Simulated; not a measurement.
Data sheet: Fe (DFT)

Fe:
```cif
data_Fe
_chemical_formula_sum 'Fe1'
_space_group_name_H-M_alt 'P 1'
_space_group_IT_number 1
_cell_length_a 2.42890
_cell_length_b 2.42890
_cell_length_c 2.42890
_cell_angle_alpha 109.471
_cell_angle_beta 109.471
_cell_angle_gamma 109.471
loop_
_space_group_symop_operation_xyz
  'x, y, z'
loop_
_atom_site_label
_atom_site_type_symbol
_atom_site_fract_x
_atom_site_fract_y
_atom_site_fract_z
_atom_site_occupancy
Fe1 Fe 0.00000 0.00000 0.00000 1
```
Starting moments (μB, in the order of the atoms Fe): 2.2.

Space group Im-3m (No. 229), bcc (W type); conventional cell a = b = c = 2.805 Å, α = β = γ = 90.00°.

Method: plane-wave PAW PBE+D3(BJ). The cell and atoms are relaxed at this level. Other levels are named where they apply.

Cell and energy:

- Volume per atom = 11.03 Å³
- Density = 8.41 g/cm³

Electronic structure:

- Electronic character = metallic (no gap)
- Density of states at the Fermi level = 0.95 states/eV per atom (mean over ±0.08 eV)

Magnetism:

- Magnetic order = ferromagnetic
- Net moment = 2.11 μB per atom

Mechanics:

* **Bulk modulus (Birch–Murnaghan fit)**: 210 GPa
* **Pressure derivative B′**: 5.3

Measured values beside these (the calculation is for a static lattice, so differences also hold thermal and zero-point effects unless the basis says static lattice):

```tsv
quantity	measured	PBE+D3(BJ)	basis and source
a (Å)	2.853	2.805	static lattice; 0 K; static lattice: zero-point anharmonic expansion removed; as given in Daniel Mejia-Rodriguez, S. B. Trickey, Physical review. B. (2018), arXiv:1807.09216
B₀ (GPa)	174	210	static lattice; 0 K; corrected for temperature and zero-point phonon effects; as given in H. Levämäki, M. P. J. Punkkinen, K. Kokko et al., Physical Review B (2014), arXiv:1402.3671
```

The cell was relaxed with PBE+D3(BJ) under the symmetry of its start. Spin order of the final state: ferromagnetic, chosen from 3 collinear starts compared on coarse meshes (ties went to the first, and starts can fall back to one state), not a proven ground state. Textbook magnetic order: ferromagnetic. The pairwise dispersion correction was not fitted to metals.

Potentials: the later of the program's two PAW sets.
